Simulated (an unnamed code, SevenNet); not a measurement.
## How well does each level of theory give the LA phonon frequency at L of rock-salt NbC?

Reference value: 200 cm⁻¹ (measured, temperature not stated, no zero-point or thermal correction; as tabulated in Savrasov (1996), arXiv:cond-mat/9604125).

| level (code) | value (cm⁻¹) | cell (Å³/atom) |
|---|---|---|
| SevenNet-0 (SevenNet) | 153 | 11.43 |
| SevenNet-l3i5 (SevenNet) | 159 | 11.43 |
| LDA (unnamed code) | 173 | 10.85 |
| PBE (unnamed code) | [?] | 11.28 |
| PBEsol (unnamed code) | 169 | 11.01 |

### Question
Some entries are withheld; supply them.

### Answer

- PBE (unnamed code), value (cm⁻¹): 160

Differences against the reference: SevenNet-0 -24 %, SevenNet-l3i5 -20 %, LDA -13.5 %, PBE -20 %, PBEsol -15.5 %.

The best agreement in this table is that of LDA (-13.5 %). Farthest off: SevenNet-0 (-24 %). No level tried lands within 10 %. All 5 levels lie below the reference.

The measured value isn't corrected to a static lattice, so vibrations enter the comparison.  Each level is taken at its own relaxed cell. Cutoffs differ between the levels. The unnamed code's density-functional and Hartree–Fock values are scalar-relativistic unless marked +SOC, with PAW data made under PBE.

Machine-learned potentials (SevenNet-0, SevenNet-l3i5) are trained on DFT data, which may include these solids.

Differences are worked out from the printed values.
